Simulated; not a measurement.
# The magnesium atom (singlet): density functionals in 6-31G*

What do functionals of several rungs give for the magnesium atom (singlet)?

Program: an electronic-structure code, Gaussian basis. Level of theory: 6-31G*, all electrons in the functionals, frozen cores in the correlation of double hybrids and RPA. These are calculated values, not measurements.

The runs, in order: SPW92, PBE, BLYP, revPBE, r2SCAN, B97M-V, PBE0, B3LYP, r2SCANh, r2SCAN0, BHLYP, CAM-B3LYP, wB97X-V, wB97M-V, HSE06, B2PLYP, PBE-QIDH, RPA-PBE.

## (1) The atom

A free atom, in its lowest state of this spin that the program finds.

1 atom, charge 0, spin multiplicity 1.

No dispersion term is added; B97M-V, wB97X-V, wB97M-V hold VV10 nonlocal correlation. B3LYP takes the VWN-RPA correlation. HSE06 is the plane-wave form.

## (2) SPW92 (restricted)

in.yaml reads:

```yaml
crystal:
  periodic: [false, false, false]
  atoms:
    - {symbol: Mg, position_ang: [0.000000, 0.000000, 0.000000]}
basis:
  gaussian: {orbitals: "6-31G*"}
hamiltonian: {xc: {name: SPW92}}
```

On the command line:

```console
$ dft run in.yaml --threads 1 --pin off --events-out ev --progress --plain --max-ram 2393MiB
```

The log of the run:

```text
Functional definition: SPW92
  name "SPW92"
  cite "Dirac, Proc. Camb. Phil. Soc. 26, 376 (1930) doi:10.1017/S0305004100016108"
  cite "Slater, Phys. Rev. 81, 385 (1951) doi:10.1103/PhysRev.81.385"
  cite "Perdew & Wang, Phys. Rev. B 45, 13244 (1992) doi:10.1103/PhysRevB.45.13244"
  exchange = slater_x
  correlation = pw_c
170 factors; their error is unknown
mean field evaluation 1: about -5417.9712 eV, gradient 1.3e0 eV
mean field evaluation 2: about -5417.9741 eV, gradient 3.1e-1 eV
mean field evaluation 4: about -5417.9513 eV, gradient 9.5e-3 eV
mean field evaluation 8: about -5417.9513 eV, gradient 1.0e-5 eV
mean field -5417.95134175 eV, -199.1060393900 hartree, gradient 1.0e-5 eV, S^2 0.000000; 0 other end points of the search recorded, 0 dependent functions left out
reference -5417.95136459 eV, -199.1060402294 hartree; 6, 6 occupied and 13, 13 virtual orbitals, 170 factors
Total energy: -5417.95136459 eV, -199.1060402294 hartree
```

It took 0.18 s on 1 thread of Intel Xeon Platinum 8488C, shared host.

## (3) PBE (restricted)

in.yaml, as its differences from that of step 2:

```diff
@@ -6,2 +6,3 @@
   gaussian: {orbitals: "6-31G*"}
-hamiltonian: {xc: {name: SPW92}}
+hamiltonian: {xc: {name: PBE}}
+output: {orbitals: {seedname: orbitals}}
```

Launched as before.

The log of the run:

```text
Functional definition: PBE
  name "PBE"
  cite "Perdew, Burke & Ernzerhof, Phys. Rev. Lett. 77, 3865 (1996) doi:10.1103/PhysRevLett.77.3865"
  parent pbe
  parameter kappa = 0.804
  parameter beta = 0.06672455060314922
  exchange = pbe_x(kappa = kappa, mu = beta*pi^2/3)
  correlation = pbe_c(beta = beta)
170 factors; their error is unknown
mean field evaluation 1: about -5440.3991 eV, gradient 1.1e0 eV
mean field evaluation 2: about -5440.4009 eV, gradient 2.7e-1 eV
mean field evaluation 4: about -5440.3782 eV, gradient 5.3e-3 eV
mean field evaluation 8: about -5440.3782 eV, gradient 9.4e-6 eV
mean field -5440.37815367 eV, -199.9302095267 hartree, gradient 9.4e-6 eV, S^2 0.000000; 0 other end points of the search recorded, 0 dependent functions left out
reference -5440.37817759 eV, -199.9302104056 hartree; 6, 6 occupied and 13, 13 virtual orbitals, 170 factors
Total energy: -5440.37817759 eV, -199.9302104056 hartree
```

Run time: 0.27 s. Hardware: 1 thread of Intel Xeon Platinum 8488C, shared host.

## (4) BLYP (restricted)

in.yaml reads:

```yaml
crystal:
  periodic: [false, false, false]
  atoms:
    - {symbol: Mg, position_ang: [0.000000, 0.000000, 0.000000]}
basis:
  gaussian: {orbitals: "6-31G*"}
hamiltonian: {xc: {name: BLYP}}
```

The command is unchanged.

The log of the run:

```text
Functional definition: BLYP
  name "BLYP"
  cite "Becke, Phys. Rev. A 38, 3098 (1988) doi:10.1103/PhysRevA.38.3098"
  cite "Lee, Yang & Parr, Phys. Rev. B 37, 785 (1988) doi:10.1103/PhysRevB.37.785"
  parameter beta = 0.0042
  parameter a = 0.04918
  parameter b = 0.132
  parameter c = 0.2533
  parameter d = 0.349
  exchange = b88_x(beta = beta)
  correlation = lyp_c(a = a, b = b, c = c, d = d)
170 factors; their error is unknown
mean field evaluation 1: about -5444.0820 eV, gradient 1.0e0 eV
mean field evaluation 2: about -5444.0844 eV, gradient 1.9e-1 eV
mean field evaluation 4: about -5444.0616 eV, gradient 7.8e-3 eV
mean field evaluation 8: about -5444.0616 eV, gradient 2.5e-7 eV
mean field -5444.06157940 eV, -200.0655729254 hartree, gradient 2.5e-7 eV, S^2 0.000000; 0 other end points of the search recorded, 0 dependent functions left out
reference -5444.06177024 eV, -200.0655799388 hartree; 6, 6 occupied and 13, 13 virtual orbitals, 170 factors
Total energy: -5444.06177024 eV, -200.0655799388 hartree
```

Run time: 0.24 s. Hardware: 1 thread of Intel Xeon Platinum 8488C, shared host.

## (5) revPBE (restricted)

in.yaml, as its differences from that of step 4:

```diff
@@ -6,2 +6,2 @@
   gaussian: {orbitals: "6-31G*"}
-hamiltonian: {xc: {name: BLYP}}
+hamiltonian: {xc: {name: revPBE}}
```

Same command.

The log of the run:

```text
Functional definition: revPBE
  name "revPBE"
  cite "Zhang & Yang, Phys. Rev. Lett. 80, 890 (1998) doi:10.1103/PhysRevLett.80.890"
  cite "Perdew, Burke & Ernzerhof, Phys. Rev. Lett. 77, 3865 (1996) doi:10.1103/PhysRevLett.77.3865"
  parameter kappa = 1.245
  parameter beta = 0.06672455060314922
  exchange = pbe_x(kappa = kappa, mu = beta*pi^2/3)
  correlation = pbe_c(beta = beta)
170 factors; their error is unknown
mean field evaluation 1: about -5442.6068 eV, gradient 1.1e0 eV
mean field evaluation 2: about -5442.6085 eV, gradient 2.8e-1 eV
mean field evaluation 4: about -5442.5858 eV, gradient 5.5e-3 eV
mean field evaluation 8: about -5442.5858 eV, gradient 5.0e-6 eV
mean field -5442.58581402 eV, -200.0113395482 hartree, gradient 5.0e-6 eV, S^2 0.000000; 0 other end points of the search recorded, 0 dependent functions left out
reference -5442.58584374 eV, -200.0113406404 hartree; 6, 6 occupied and 13, 13 virtual orbitals, 170 factors
Total energy: -5442.58584374 eV, -200.0113406404 hartree
```

It took 0.24 s on 1 thread of Intel Xeon Platinum 8488C, shared host.

## (6) r2SCAN (restricted)

in.yaml, as its differences from that of step 5:

```diff
@@ -6,2 +6,2 @@
   gaussian: {orbitals: "6-31G*"}
-hamiltonian: {xc: {name: revPBE}}
+hamiltonian: {xc: {name: r2SCAN}}
```

The command is unchanged.

The log of the run:

```text
Functional definition: r2SCAN
  name "r2SCAN"
  cite "Furness, Kaplan, Ning, Perdew & Sun, J. Phys. Chem. Lett. 11, 8208 (2020) doi:10.1021/acs.jpclett.0c02405"
  cite "Furness, Kaplan, Ning, Perdew & Sun, J. Phys. Chem. Lett. 11, 9248 (2020) doi:10.1021/acs.jpclett.0c03077"
  parent r2scan
  parameter k0 = 0.174
  parameter k1 = 0.065
  parameter a1 = 4.9479
  exchange = r2scan_x(k0 = k0, k1 = k1, a1 = a1)
  correlation = r2scan_c
170 factors; their error is unknown
mean field evaluation 1: about -5442.8738 eV, gradient 7.0e-1 eV
mean field evaluation 2: about -5442.8747 eV, gradient 1.8e-1 eV
mean field evaluation 4: about -5442.8519 eV, gradient 7.7e-3 eV
mean field evaluation 8: about -5442.8519 eV, gradient 1.4e-5 eV
mean field -5442.85190697 eV, -200.0211182836 hartree, gradient 1.4e-5 eV, S^2 0.000000; 0 other end points of the search recorded, 0 dependent functions left out
reference -5442.85191478 eV, -200.0211185706 hartree; 6, 6 occupied and 13, 13 virtual orbitals, 170 factors
Total energy: -5442.85191478 eV, -200.0211185706 hartree
```

Run time: 0.57 s. Hardware: 1 thread of Intel Xeon Platinum 8488C, shared host.

## (7) B97M-V (restricted)

in.yaml, as its differences from that of step 6:

```diff
@@ -6,2 +6,2 @@
   gaussian: {orbitals: "6-31G*"}
-hamiltonian: {xc: {name: r2SCAN}}
+hamiltonian: {xc: {name: B97M-V}}
```

Same command.

The log of the run (excerpt; [...] marks lines left out):

```text
Functional definition: B97M-V
  name "B97M-V"
  cite "Mardirossian & Head-Gordon, J. Chem. Phys. 142, 074111 (2015) doi:10.1063/1.4907719"
  cite "Becke, J. Chem. Phys. 107, 8554 (1997) doi:10.1063/1.475007"
  cite "Vydrov & Van Voorhis, J. Chem. Phys. 133, 244103 (2010) doi:10.1063/1.3521275"
  # Of w^i u^j: cxij and so on, Table III.
[...]
  gx(w, u) = cx00 + cx01*u + cx02*u^2 + (cx10 + cx11*u)*w
  gss(w, u) = css00 + css02*u^2 + css10*w + (css32*w^3 + css42*w^4)*u^2
  gos(w, u) = cos00 + cos01*u + cos03*u^3 + cos10*w + cos32*w^3*u^2
[...]
      + integral(e_c_pw_mod_opposite_spin*gos(b97_w_opposite, b97_u_opposite)) + vv10(b, c)
170 factors; their error is unknown
[...]
mean field -5442.53926012 eV, -200.0096287237 hartree, gradient 1.7e-5 eV, S^2 0.000000; 0 other end points of the search recorded, 0 dependent functions left out
reference -5442.53929487 eV, -200.0096300010 hartree; 6, 6 occupied and 13, 13 virtual orbitals, 170 factors
Total energy: -5442.53929487 eV, -200.0096300010 hartree
```

It took 0.63 s on 1 thread of Intel Xeon Platinum 8488C, shared host.

## (8) PBE0 (restricted)

in.yaml, as its differences from that of step 7:

```diff
@@ -6,2 +6,3 @@
   gaussian: {orbitals: "6-31G*"}
-hamiltonian: {xc: {name: B97M-V}}
+hamiltonian: {xc: {name: PBE0}}
+output: {orbitals: {seedname: orbitals}}
```

The command is unchanged.

The log of the run:

```text
Functional definition: PBE0
  name "PBE0"
  cite "Adamo & Barone, J. Chem. Phys. 110, 6158 (1999) doi:10.1063/1.478522"
  cite "Perdew, Burke & Ernzerhof, Phys. Rev. Lett. 77, 3865 (1996) doi:10.1103/PhysRevLett.77.3865"
  parent pbe
  parameter a = 0.25
  parameter kappa = 0.804
  parameter beta = 0.06672455060314922
  exchange = (1 - a)*pbe_x(kappa = kappa, mu = beta*pi^2/3) + a*exact_x
  correlation = pbe_c(beta = beta)
177 factors; their error is unknown
mean field evaluation 1: about -5440.8108 eV, gradient 4.5e-1 eV
mean field evaluation 2: about -5440.8112 eV, gradient 9.4e-2 eV
mean field evaluation 4: about -5440.8796 eV, gradient 2.0e-3 eV
mean field -5440.87958654 eV, -199.9486368449 hartree, gradient 6.5e-5 eV, S^2 0.000000; 0 other end points of the search recorded, 0 dependent functions left out
reference -5440.87960448 eV, -199.9486375041 hartree; 6, 6 occupied and 13, 13 virtual orbitals, 177 factors
Total energy: -5440.87960448 eV, -199.9486375041 hartree
```

Run time: 0.18 s. Hardware: 1 thread of Intel Xeon Platinum 8488C, shared host.

## (9) B3LYP (restricted)

in.yaml reads:

```yaml
crystal:
  periodic: [false, false, false]
  atoms:
    - {symbol: Mg, position_ang: [0.000000, 0.000000, 0.000000]}
basis:
  gaussian: {orbitals: "6-31G*"}
hamiltonian: {xc: {name: B3LYP}}
```

Same command.

The log of the run:

```text
Functional definition: B3LYP
  name "B3LYP"
  cite "Stephens, Devlin, Chabalowski & Frisch, J. Phys. Chem. 98, 11623 (1994) doi:10.1021/j100096a001"
  cite "Becke, Phys. Rev. A 38, 3098 (1988) doi:10.1103/PhysRevA.38.3098"
  cite "Lee, Yang & Parr, Phys. Rev. B 37, 785 (1988) doi:10.1103/PhysRevB.37.785"
  cite "Vosko, Wilk & Nusair, Can. J. Phys. 58, 1200 (1980) doi:10.1139/p80-159"
  parameter a0 = 0.2
  parameter ax = 0.72
  parameter ac = 0.81
  exchange = (1 - a0 - ax)*slater_x + ax*b88_x + a0*exact_x
  correlation = (1 - ac)*vwn_rpa_c + ac*lyp_c
170 factors; their error is unknown
mean field evaluation 1: about -5444.3858 eV, gradient 4.6e-1 eV
mean field evaluation 2: about -5444.3862 eV, gradient 7.3e-2 eV
mean field evaluation 4: about -5444.4362 eV, gradient 4.1e-3 eV
mean field evaluation 8: about -5444.4362 eV, gradient 2.2e-5 eV
mean field -5444.43621003 eV, -200.0793403474 hartree, gradient 2.2e-5 eV, S^2 0.000000; 0 other end points of the search recorded, 0 dependent functions left out
reference -5444.43635348 eV, -200.0793456188 hartree; 6, 6 occupied and 13, 13 virtual orbitals, 170 factors
Total energy: -5444.43635348 eV, -200.0793456188 hartree
```

Wall time 0.3 s (1 thread of Intel Xeon Platinum 8488C, shared host).

## (10) r2SCANh (restricted)

in.yaml, as its differences from that of step 9:

```diff
@@ -6,2 +6,2 @@
   gaussian: {orbitals: "6-31G*"}
-hamiltonian: {xc: {name: B3LYP}}
+hamiltonian: {xc: {name: r2SCANh}}
```

Same command.

The log of the run (excerpt; [...] marks lines left out):

```text
Functional definition: r2SCANh
  name "r2SCANh"
  cite "Bursch, Neugebauer, Ehlert & Grimme, J. Chem. Phys. 156, 134105 (2022) doi:10.1063/5.0086040"
  cite "Furness, Kaplan, Ning, Perdew & Sun, J. Phys. Chem. Lett. 11, 8208 (2020) doi:10.1021/acs.jpclett.0c02405"
  cite "Furness, Kaplan, Ning, Perdew & Sun, J. Phys. Chem. Lett. 11, 9248 (2020) doi:10.1021/acs.jpclett.0c03077"
  parent r2scan
[...]
170 factors; their error is unknown
[...]
mean field -5442.81393661 eV, -200.0197228987 hartree, gradient 2.3e-5 eV, S^2 0.000000; 0 other end points of the search recorded, 0 dependent functions left out
reference -5442.81394373 eV, -200.0197231604 hartree; 6, 6 occupied and 13, 13 virtual orbitals, 170 factors
Total energy: -5442.81394373 eV, -200.0197231604 hartree
```

Run time: 0.51 s. Hardware: 1 thread of Intel Xeon Platinum 8488C, shared host.

(Continued in part 2 of 2.)
